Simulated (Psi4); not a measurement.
# C5H6 (2-methyl-1-buten-3-yne) at CAM-B3LYP/def2-SVP

Aim: the vertical ionisation energy of C5H6 (2-methyl-1-buten-3-yne) at CAM-B3LYP/def2-SVP, from 2 runs. 

Program for the calculation: Psi4 1.11.

2 further runs of the same task are left out: 2 set aside as unsound or not needed.

**What was measured.**

NIST CCCBDB quotes, for the gas: dipole moment 0.51 D.

The results are compared with them further down.

## Step 1: The structure to begin with

C5H6 has 11 atoms, charge 0, and is taken as a singlet. SMILES: `C#CC(=C)C`. Geometry: relaxed at PBE0-D4/def2-TZVP.

Bond lengths: C1–C2 1.203 Å, C2–C3 1.426 Å, C3–C4 1.335 Å, C3–C5 1.500 Å, C1–H6 1.064 Å, C4–H7 1.084 Å, C4–H8 1.082 Å, C5–H9 1.093 Å, C5–H10 1.093 Å, C5–H11 1.090 Å. Some angles: C1–C2–C3 177.6°, C2–C3–C4 120.8°, C2–C3–C5 116.1°, C4–C3–C5 123.1°, C2–C1–H6 179.2°, C3–C4–H7 120.7°, C3–C4–H8 121.4°, C3–C5–H9 110.6°, C3–C5–H10 110.6°, C3–C5–H11 110.8°.

## Step 2: The energy at CAM-B3LYP/def2-SVP

File job.in:

```
memory 1.6 GB

molecule {
  0 1
  C     -1.345100     1.765600     1.023600
  C     -0.786700     0.836000     0.502900
  C     -0.073000    -0.237900    -0.105500
  C     -0.718400    -1.309500    -0.570900
  C      1.416500    -0.080200    -0.182900
  H     -1.852900     2.580700     1.482100
  H     -0.174900    -2.125300    -1.033200
  H     -1.795300    -1.393800    -0.500600
  H      1.842600     0.040200     0.816500
  H      1.678700     0.815000    -0.752400
  H      1.874100    -0.947800    -0.659100
  units angstrom
  symmetry c1
  no_reorient
  no_com
}

set basis def2-SVP
set puream true
set e_convergence 1e-09
set d_convergence 1e-08
set scf_type pk
set dft_radial_points 99
set dft_spherical_points 590

e_tot, wfn = energy('cam-b3lyp', return_wfn=True)
oeprop(wfn, 'QUADRUPOLE', 'MULLIKEN_CHARGES', 'DIPOLE', title='CAM-B3LYP')
print_variables()
```

On the command line:

```sh
$ psi4 job.in job.out -n 1
```

job.out:

```text
[...]
  Running in c1 symmetry.
[...]
  Nuclear repulsion =  143.477209785200586
[...]
  Multiplicity = 1
[...]
  Nalpha       = 18
  Nbeta        = 18
[...]
    Number of basis functions: 100
[...]
   @RKS iter   1:  -193.55284193272234   -6.18614e-01   6.33505e-03 DIIS/ADIIS
[...]
   @RKS iter  12:  -193.78868906726373   -1.60298e-11   7.27726e-09 DIIS
[...]
    Orbital Energies [Eh]
    ---------------------
    Doubly Occupied:
       1A    -10.288818     2A    -10.262721     3A    -10.262351
       4A    -10.261912     5A    -10.258013     6A     -0.901310
       7A     -0.809202     8A     -0.768815     9A     -0.675762
      10A     -0.587228    11A     -0.552186    12A     -0.513462
      13A     -0.493616    14A     -0.454753    15A     -0.436235
      16A     -0.386875    17A     -0.341289    18A     -0.299587
[...]
  @RKS Final Energy:  -193.78868906726373
   => Energetics <=
    Nuclear Repulsion Energy =            143.4772097852005857
    One-Electron Energy =                -543.0958824235856355
    Two-Electron Energy =                 226.8596556953167465
    DFT Exchange-Correlation Energy =     -21.0296721241954003
    Empirical Dispersion Energy =           0.0000000000000000
    VV10 Nonlocal Energy =                  0.0000000000000000
    Total Energy =                       -193.7886890672637321
[...]
 Multipole Moments:
 ------------------------------------------------------------------------------------
     Multipole            Electronic (a.u.)      Nuclear  (a.u.)        Total (a.u.)
 ------------------------------------------------------------------------------------
 L = 1.  Multiply by 2.5417464519 to convert [e a0] to [Debye]
 Dipole X            :         14.2849505          -14.1122857            0.1726648
 Dipole Y            :         -9.1480440            9.0952518           -0.0527921
 Dipole Z            :         -6.3873539            6.3428657           -0.0444881
 Magnitude           :                                                    0.1859552
 L = 2.  Multiply by 1.3450342976 to convert [e a0^2] to [Debye ang]
 Quadrupole XX       :       -186.3129889          164.8008352          -21.5121537
 Quadrupole XY       :         53.8348130          -54.8884207           -1.0536077
[...]
  Mulliken Charges: (a.u.)
   Center  Symbol    Alpha    Beta     Spin     Total
       1     C     3.21575  3.21575  0.00000 -0.43149
       2     C     2.81147  2.81147  0.00000  0.37707
       3     C     3.08614  3.08614  0.00000 -0.17228
       4     C     2.99722  2.99722  0.00000  0.00556
       5     C     2.95123  2.95123  0.00000  0.09754
       6     H     0.49471  0.49471  0.00000  0.01058
       7     H     0.49202  0.49202  0.00000  0.01596
       8     H     0.48812  0.48812  0.00000  0.02377
       9     H     0.48397  0.48397  0.00000  0.03207
      10     H     0.48394  0.48394  0.00000  0.03211
      11     H     0.49545  0.49545  0.00000  0.00911
[...]
```

It took 40 s on 1 thread of Intel Xeon Platinum 8259CL at 2.50GHz (Skylake/Cascade Lake), shared host; peak memory 0.88 GiB.

## Step 3: The doublet cation: energy and forces at UCAM-B3LYP/def2-SVP

File input.in:

```
memory 1.6 GB

molecule {
  1 2
  C     -1.345100     1.765600     1.023600
  C     -0.786700     0.836000     0.502900
  C     -0.073000    -0.237900    -0.105500
  C     -0.718400    -1.309500    -0.570900
  C      1.416500    -0.080200    -0.182900
  H     -1.852900     2.580700     1.482100
  H     -0.174900    -2.125300    -1.033200
  H     -1.795300    -1.393800    -0.500600
  H      1.842600     0.040200     0.816500
  H      1.678700     0.815000    -0.752400
  H      1.874100    -0.947800    -0.659100
  units angstrom
  symmetry c1
  no_reorient
  no_com
}

set globals {
  basis                def2-SVP
  reference            uks
  puream               true
  e_convergence        1e-09
  d_convergence        1e-08
  scf_type             pk
  dft_radial_points    99
  dft_spherical_points 590
  maxiter              100
}

gradient("cam-b3lyp")
```

On the command line:

```sh
$ psi4 input.in input.out -n 1
```

input.out:

```text
[...]
  Running in c1 symmetry.
[...]
  Nuclear repulsion =  143.477209785200586
[...]
  Multiplicity = 2
[...]
  Nalpha       = 18
  Nbeta        = 17
[...]
    Number of basis functions: 100
[...]
   @UKS iter   1:  -193.32704911492817   -3.92821e-01   4.75169e-03 DIIS/ADIIS
[...]
   @UKS iter  18:  -193.45477507425940   -2.70006e-12   5.69176e-09 DIIS
[...]
   @S^2 Observed:                7.765388940E-01
[...]
    Orbital Energies [Eh]
    ---------------------
    Alpha Occupied:
       1A    -10.555154     2A    -10.538370     3A    -10.527507
       4A    -10.511937     5A    -10.456913     6A     -1.156698
       7A     -1.070963     8A     -0.993637     9A     -0.914983
      10A     -0.821904    11A     -0.793399    12A     -0.750548
      13A     -0.709081    14A     -0.669218    15A     -0.651028
      16A     -0.627631    17A     -0.584773    18A     -0.570268
    Alpha Virtual:
      19A     -0.232113    20A     -0.130593    21A     -0.074620
      22A     -0.056106    23A     -0.036554    24A     -0.025668
      25A     -0.017084    26A      0.032626    27A      0.036325
[...]
  @UKS Final Energy:  -193.45477507425940
   => Energetics <=
    Nuclear Repulsion Energy =            143.4772097852005857
    One-Electron Energy =                -534.5626244408165348
    Two-Electron Energy =                 218.4741475026847297
    DFT Exchange-Correlation Energy =     -20.8435079213281469
    Empirical Dispersion Energy =           0.0000000000000000
    VV10 Nonlocal Energy =                  0.0000000000000000
    Total Energy =                       -193.4547750742594019
[...]
 Multipole Moments:
 ------------------------------------------------------------------------------------
     Multipole            Electronic (a.u.)      Nuclear  (a.u.)        Total (a.u.)
 ------------------------------------------------------------------------------------
 L = 1.  Multiply by 2.5417464519 to convert [e a0] to [Debye]
 Dipole X            :         13.2616824          -14.1122857           -0.8506033
 Dipole Y            :         -8.9081708            9.0952518            0.1870811
 Dipole Z            :         -6.1516022            6.3428657            0.1912636
 Magnitude           :                                                    0.8916878
[...]
  -Total Gradient:
     Atom            X                  Y                   Z
    ------   -----------------  -----------------  -----------------
       1        0.015554371970    -0.023589553693    -0.013356654407
       2       -0.028383079142     0.055656529001     0.030633347758
       3       -0.034317124030    -0.077223592163    -0.034790169726
       4        0.032764377153     0.045148649041     0.019035707234
       5        0.007705996457     0.008129043622     0.003039158861
       6        0.006659730504    -0.011261106164    -0.006294699780
       7       -0.003724324055     0.005864707207     0.003299947241
       8        0.008465994304     0.001385754634    -0.000199973260
       9       -0.001493426523    -0.001660151579    -0.005956678342
      10       -0.000655525566    -0.005938693869     0.002572710351
      11       -0.002577657089     0.003489356789     0.002017837342
[...]
```

Wall time 1.8 min (1 thread of Intel Xeon Platinum 8259CL at 2.50GHz (Skylake/Cascade Lake), shared host); peak memory 0.88 GiB.

## Step 4: Summary of results

Level: CAM-B3LYP/def2-SVP.

| quantity | value |
| --- | --- |
| singlet C5H6: total energy | -193.78869 Eh |
| singlet C5H6: dipole moment | 0.47 D |
| singlet C5H6: HOMO energy | -8.15 eV |
| singlet C5H6: LUMO energy | 0.65 eV |
| singlet C5H6: HOMO–LUMO gap | 8.80 eV |
| doublet cation: total energy | -193.45478 Eh |
| doublet cation: HOMO energy (highest over α and β) | -15.52 eV |
| doublet cation: LUMO energy (lowest over α and β) | -10.02 eV |
| doublet cation: ⟨S²⟩ | 0.777 |
| doublet cation: largest force on an atom | 4.699 eV/Å |
| vertical ionisation energy (to the doublet cation) | 9.086 eV |

**Reading.** The vertical ionisation energy comes to 9.09 eV (877 kJ/mol). The negative HOMO energy of the first species, 8.15 eV, lies 0.93 eV below that difference. At CAM-B3LYP/def2-SVP: The measured dipole moment is 0.51 D (NIST CCCBDB); the computed value is 0.04 D (7 %) too low.
